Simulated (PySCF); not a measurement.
**C₂H₂F₂: electronic structure in real space**

Aim: take C₂H₂F₂ and analyse its density (charges, bond critical points, surface potential), see where an electron leaves and enters and measure its response to a uniform field.

Method: levels as typed in each script, gas phase, geometry from GFN2-xTB; program: PySCF 2.14.0.

### 1 The starting structure

SMILES `FC(F)=C`, 6 atoms, charge 0, spin multiplicity 1.

Bond lengths: F1–C2 1.326 Å, C2–F3 1.326 Å, C2–C4 1.312 Å, C4–H5 1.071 Å, C4–H6 1.073 Å. Angles: F1–C2–F3 109.3°, F1–C2–C4 125.3°, F3–C2–C4 125.4°, C2–C4–H5 120.4°, C2–C4–H6 120.3°, H5–C4–H6 119.2°.

Coordinates:

```
F    -0.6961   -1.0821    0.0000
C     0.0699    0.0002    0.0000
F    -0.6993    1.0804    0.0000
C     1.3819    0.0014    0.0000
H     1.9255   -0.9220    0.0000
H     1.9227    0.9280    0.0000
```

### 2 Density, bond paths and surface potential (B3LYP/def2-svpd)

Contents of input.py:

```python
import numpy as np
from pyscf import gto, scf, dft
from pyscf.scf import atom_ks, atom_hf
from scipy.linalg import block_diag

def solve(mol, dm0=None, hcore=None):
    mf = (dft.UKS if mol.spin else dft.RKS)(mol, xc='b3lyp')
    mf.grids.level = 3
    mf = mf.density_fit(auxbasis='def2-universal-jkfit')
    mf.conv_tol, mf.max_cycle = 1e-8, 80
    if hcore is not None:
        mf.get_hcore = lambda *args: hcore
    mf.kernel(dm0)
    if not mf.converged:
        mf = mf.newton().run(mf.mo_coeff, mf.mo_occ, max_cycle=30)
    assert mf.converged, 'SCF not converged'
    return mf

mol = gto.M(atom='''
F     -0.69609    -1.08214     0.00000
C      0.06986     0.00016     0.00000
F     -0.69929     1.08045     0.00000
C      1.38185     0.00136     0.00000
H      1.92545    -0.92199     0.00000
H      1.92272     0.92804     0.00000
''', basis='def2-svpd', charge=0, spin=0, verbose=4)
mf = solve(mol)
mf.analyze()
# spherically averaged free atoms, for the promolecule
atm = atom_ks.get_atm_nrks(mol, xc='b3lyp')
pro = block_diag(*[(atm[a[0]][2] * atm[a[0]][3]) @ atm[a[0]][2].T for a in mol._atom])
np.savez('result.npz', e=mf.e_tot, c=mf.mo_coeff, occ=mf.mo_occ, eps=mf.mo_energy, pro=pro, dip=mf.dip_moment(verbose=0), s2=mf.spin_square()[0])
```

On the command line:

```
$ OMP_NUM_THREADS=1 python input.py
```

### 4 Removing and adding an electron (B3LYP/def2-svpd)

input.py, as its differences from that of step 2:

```diff
@@ -27,3 +27,12 @@
 mf = solve(mol)
-mf.analyze()
+out = dict(e0=mf.e_tot, dm0=mf.make_rdm1(), c=mf.mo_coeff, occ=mf.mo_occ, eps=mf.mo_energy)
+for name, dq, spin in [('cation', 1, 1)]:
+    ion = mol.copy().set(charge=mol.charge + dq, spin=spin).build()
+    mi = solve(ion)
+    if spin and dq > 0 and mol.nao < 130:
+        c, _, stable, _ = mi.stability(return_status=True)
+        if not stable:
+            mi = solve(ion, mi.make_rdm1(c, mi.mo_occ))
+    print(name, 'vertical energy change / eV', (mi.e_tot - mf.e_tot) * 27.211386)
+    out.update({'e_' + name: mi.e_tot, 'dm_' + name: mi.make_rdm1(), 's2_' + name: mi.spin_square()[0], 'eps_' + name: mi.mo_energy, 'occ_' + name: mi.mo_occ})
 # spherically averaged free atoms, for the promolecule
@@ -31,2 +40,2 @@
 pro = block_diag(*[(atm[a[0]][2] * atm[a[0]][3]) @ atm[a[0]][2].T for a in mol._atom])
-np.savez('result.npz', e=mf.e_tot, c=mf.mo_coeff, occ=mf.mo_occ, eps=mf.mo_energy, pro=pro, dip=mf.dip_moment(verbose=0), s2=mf.spin_square()[0])
+np.savez('result.npz', pro=pro, **out)
```

### 6 Response to an electric field (B3LYP/def2-svpd)

Contents of input.py:

```python
import numpy as np
from pyscf import gto, scf, dft
from pyscf.scf import atom_ks, atom_hf
from scipy.linalg import block_diag

def solve(mol, dm0=None, hcore=None):
    mf = (dft.UKS if mol.spin else dft.RKS)(mol, xc='b3lyp')
    mf.grids.level = 3
    mf = mf.density_fit(auxbasis='def2-universal-jkfit')
    mf.conv_tol, mf.max_cycle = 1e-8, 80
    if hcore is not None:
        mf.get_hcore = lambda *args: hcore
    mf.kernel(dm0)
    if not mf.converged:
        mf = mf.newton().run(mf.mo_coeff, mf.mo_occ, max_cycle=30)
    assert mf.converged, 'SCF not converged'
    return mf

mol = gto.M(atom='''
F     -0.69609    -1.08214     0.00000
C      0.06986     0.00016     0.00000
F     -0.69929     1.08045     0.00000
C      1.38185     0.00136     0.00000
H      1.92545    -0.92199     0.00000
H      1.92272     0.92804     0.00000
''', basis='def2-svpd', charge=0, spin=0, verbose=4)
field = np.array([0.004, 0.0, 0.0])  # atomic units
mol.set_common_orig(mol.atom_charges() @ mol.atom_coords() / mol.atom_charges().sum())
mf = solve(mol)
out = dict(dm0=mf.make_rdm1(), d0=mf.dip_moment(unit='AU'), e0=mf.e_tot)
for name, sign in (('p', 1), ('m', -1)):
    h = mf.get_hcore() + sign * np.einsum('x,xij->ij', field, mol.intor('int1e_r'))
    mi = solve(mol, mf.make_rdm1(), h)
    out.update({'dm' + name: mi.make_rdm1(), 'd' + name: mi.dip_moment(unit='AU'), 'e' + name: mi.e_tot})
# spherically averaged free atoms, for the promolecule
atm = atom_ks.get_atm_nrks(mol, xc='b3lyp')
pro = block_diag(*[(atm[a[0]][2] * atm[a[0]][3]) @ atm[a[0]][2].T for a in mol._atom])
np.savez('result.npz', pro=pro, **out)
```

(Steps that only read results are left out.)

What does the calculation give? Wanted: dipole moment; HOMO, LUMO; vertical ionisation energy; polarisability along the field.

As calculated:

| quantity | value |
| --- | --- |
| dipole moment (B3LYP/def2-svpd) | 1.46 D |
| HOMO, LUMO (B3LYP/def2-svpd) | -7.75, -0.02 eV |
| vertical ionisation energy (B3LYP/def2-svpd) | 10.68 eV |
| polarisability along the field (B3LYP/def2-svpd) | 35.9 bohr³ |

In words: At B3LYP/def2-svpd: The highest Hirshfeld charge is on C2 (+0.19 e), the lowest on C4 (−0.13 e). A measured dipole moment of C2H2F2 is 1.389 D (NIST CCCBDB Release 22 (SRD 101), experimental dipoles); the calculated 1.46 D misses it by +0.08 D. The geometry is from GFN2-xTB, and vibration is left out. The ionisation energy from two SCF runs, 10.68 eV, lies 2.9 eV above −ε(HOMO) = 7.75 eV of the same level, B3LYP/def2-svpd, since self-interaction lifts this functional's HOMO. All values hold at the given geometry, in the gas phase.

**Sources of the measured values.**

NIST CCCBDB Release 22 (SRD 101), experimental dipoles reports, for the gas of C2H2F2: dipole moment 1.389 D.

Time and hardware: 3 timed runs behind this (inputs of 6 atoms) took 4.8 to 58 s of wall time each, on one thread of AMD EPYC 7R43 (Zen 3). The hosts were shared, so the times are rough.
